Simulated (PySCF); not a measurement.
# UB2PLYP/STO-3G run of CH2O (SMILES [CH2][O])

Aim: the vertical triplet–singlet gap of CH2O at UB2PLYP/STO-3G, from 2 runs. Input form: a Python script.

The calculation is run with PySCF 2.14.0.

9 further runs of the same task are left out: 9 set aside as unsound or not needed.

**What is known from experiment.**

Formaldehyde is a planar molecule in its electronic ground state, X̃ ¹A₁. The ground-state rotational constants from earlier work, based on microwave frequencies and combination differences, are A″ = 281970.572 ± 0.024 MHz, B″ = 38836.0455 ± 0.0013 MHz and C″ = 34002.2034 ± 0.0012 MHz, as quoted in [1]. A fit to the Doppler-limited ultraviolet 2₀¹4₀³ band of the vapour at 293 K and 50 Pa gives 281970.85 ± 0.27, 38836.53 ± 0.27 and 34002.67 ± 0.16 MHz [1]. The two sets differ by less than 0.5 MHz, though for C″ this is about three times the fit uncertainty; the earlier set is the more precise. All these constants include zero-point motion. Those of the equilibrium structure are higher, by roughly 1 % for A and less for B and C.

The near-ultraviolet absorption leads to the Ã ¹A₂ state, which is pyramidal at equilibrium. Laser absorption at 293 K places the origin of the 2₀¹4₀³ band at 30340.08 cm⁻¹ and that of the 2₀²4₀¹ band at 919120592 ± 48 MHz, where the uncertainty is that of the fit only and the absolute accuracy is about 600 MHz [1]. Both upper levels carry quanta of C=O stretching and out-of-plane bending, so neither origin is a vertical or a 0–0 excitation energy. The upper-state constants A′, B′ and C′ are 246402.8 ± 4.0, 33158.0 ± 1.9 and 30268.8 ± 2.3 MHz for the level 2¹4³, and 259111.6 ± 4.3, 32952.3 ± 3.3 and 29764.4 ± 3.9 MHz for 2²4¹ [1]. Data at the high-wavenumber end were excluded from the 2₀¹4₀³ fit because line positions there were strongly perturbed [1].

Dual-comb spectroscopy of the vapour, at a resolution of 50 GHz, identified individual rovibronic transitions at 873.8, 874.6 and 875.4 THz (each ± 0.1 THz) in the 4₀³ band, and at 884.5 ± 0.2, 885.3 ± 0.2 and 886.2 ± 0.1 THz in the 2₀¹4₀¹ band [2]. These are not band maxima.

Photoionization of the gas, made by pyrolysis of paraformaldehyde, gives an appearance energy of 10.88 ± 0.04 eV for H₂CO⁺, from a linear extrapolation at threshold [3]. The source finds it in excellent agreement with the literature ionization energy [3].

The vibrational frequencies come from molecules in cold solids. In an argon matrix at 11 K, formaldehyde from irradiated methanol ice has its C=O stretch at 1742.1 cm⁻¹ and its CH₂ scissoring mode at 1499.1 cm⁻¹ [5]. Formaldehyde ice at 15 K absorbs near 1727 cm⁻¹ and at 1499 and 1253 cm⁻¹ [4]; the last band is probably the CH₂ rock. Formaldehyde formed from OCS and hydrogen atoms on amorphous water ice at 10 K has bands at 1720 and 1500 cm⁻¹ [6]. The C=O stretch is thus 15 to 22 cm⁻¹ lower in the ices than in argon, presumably through stronger intermolecular interactions, while the scissoring mode hardly moves. For the C=O stretch, the argon value is the closest of these to the free molecule. Harmonic frequencies for both modes lie higher than the observed fundamentals, by roughly 30 cm⁻¹, because of anharmonicity.

Sources

[1] "Spectroscopy of formaldehyde in the 30140-30790cm^-1 range" (2008, arXiv:0804.0207)
[2] "Broadband near-ultraviolet dual comb spectroscopy" (2023, arXiv:2312.07038)
[3] "Experimental Characterization of the Isomer-Selective Generation of the Astrochemically Relevant Hydroxymethylene Radical Cation (HCOH•+/DCOH•+)" (2024, doi:10.1021/acs.jpclett.4c02374)
[4] "H-atom addition and abstraction reactions in mixed CO, H2CO and CH3OH ices: an extended view on complex organic molecule formation" (2016, arXiv:1606.01049)
[5] "VIZSLA -- Versatile Ice Zigzag Sublimation Setup for Laboratory Astrochemistry" (2021, arXiv:2107.00445)
[6] "Successive H-atom addition to solid OCS on compact amorphous solid water" (2021, arXiv:2109.02296)

The runs below aren't set against these values.

## Step 1: The molecule

The species is CH2O (4 atoms), meant as a triplet with charge 0. As SMILES, `[CH2][O]`. Geometry: relaxed at GFN2-xTB.

Bond lengths: C1–O2 1.274 Å, C1–H3 1.103 Å, C1–H4 1.103 Å. Angles: O2–C1–H3 116.8°, O2–C1–H4 116.8°, H3–C1–H4 107.0°.

## Step 2: The energy at UB2PLYP/STO-3G

Contents of calc.py:

```python
# [CH2][O]
from pyscf import gto, dft, mp

mol = gto.M(
    atom='''
C      0.053560    -0.032980    -0.216490
O      0.971140     0.673500     0.315200
H     -0.951980     0.417180    -0.270270
H     -0.072720    -1.057700     0.171560
''',
    verbose=3,
    spin=2,
    max_memory=1860,
    basis='sto-3g',
)

calc0 = dft.UKS(mol)
calc0.xc = '0.53*HF + 0.47*B88, 0.73*LYP'
calc0.conv_tol = 1e-10
calc0.grids.level = 5
calc0.kernel()
if not calc0.converged:
    calc0 = calc0.newton().run(calc0.mo_coeff, calc0.mo_occ)

pt = mp.MP2(calc0, frozen=2).run()
etot = calc0.e_tot + 0.27 * pt.e_corr
print('PT2 part  %.8f' % (0.27 * pt.e_corr))
print('Final energy', etot)
```

Command:

```
OMP_NUM_THREADS=1 python calc.py
```

Output:

```text
WARN: HOMO -0.0250967668165882 >= LUMO -0.249560297822773

converged SCF energy = -112.678869241887  <S^2> = 2.0019519  2S+1 = 3.001301
E(UMP2) = -112.759916211203  E_corr = -0.0810469693167769
E(SCS-UMP2) = -112.761709794767  E_corr = -0.0828405528804175
PT2 part  -0.02188268
Final energy -112.70075192360213
```

Run time: 2.8 s. Hardware: 1 thread of Arm Neoverse V1, shared host; peak memory 0.17 GiB.

## Step 3: The singlet at the same level

Contents of input.py:

```python
from pyscf import gto, dft, mp

molecule = gto.M(
    atom='''
C    0.053560  -0.032980  -0.216490
O    0.971140   0.673500   0.315200
H   -0.951980   0.417180  -0.270270
H   -0.072720  -1.057700   0.171560
''',
    basis='sto-3g',
    max_memory=1860,
    charge=0,
    verbose=3,
)

mf = dft.RKS(molecule)
mf.xc = '0.53*HF + 0.47*B88, 0.73*LYP'
mf.grids.level = 5
mf.conv_tol = 1e-10
mf.kernel()
if not mf.converged:
    mf = mf.newton().run(mf.mo_coeff, mf.mo_occ)

pt = mp.MP2(mf, frozen=2).run()
energy = mf.e_tot + 0.27 * pt.e_corr
print('PT2 part  %.8f' % (0.27 * pt.e_corr))
print('E(%s) = %.9f' % ('B2PLYP', energy))
```

Command:

```
OMP_NUM_THREADS=1 python input.py
```

Output:

```text
converged SCF energy = -112.726307089193
E(RMP2) = -112.900618549535  E_corr = -0.174311460341856
E(SCS-RMP2) = -112.908903177936  E_corr = -0.182596088742523
PT2 part  -0.04706409
E(B2PLYP) = -112.773371183
```

It took 1.7 s on 1 thread of Arm Neoverse V1, shared host; peak memory 0.17 GiB.

## Step 4: Outcome

Level: UB2PLYP/STO-3G, 2 core orbitals frozen.

| quantity | value |
| --- | --- |
| triplet: total energy | -112.70075 Eh |
| triplet: dipole moment (SCF part) | 0.84 D |
| triplet: HOMO energy (SCF part's orbitals) (highest over α and β) | -4.56 eV |
| triplet: LUMO energy (SCF part's orbitals) (lowest over α and β) | 2.21 eV |
| triplet: ⟨S²⟩ | 2.002 |
| singlet: total energy | -112.77337 Eh |
| singlet: dipole moment (SCF part) | 1.33 D |
| singlet: HOMO energy (SCF part's orbitals) | -6.59 eV |
| singlet: LUMO energy (SCF part's orbitals) | 2.88 eV |
| singlet: HOMO–LUMO gap (SCF part's orbitals) | 9.47 eV |
| vertical energy of the singlet above the triplet | -1.976 eV |

At this shape the singlet lies 1.98 eV (191 kJ/mol) below the triplet. In a minimal basis such a difference can be off by several eV, whatever the method. Mulliken charges (triplet) run from -0.10 on C1 to +0.08 on H3; they depend strongly on the basis. Mulliken charges (singlet) run from -0.14 on O2 to +0.07 on H3.
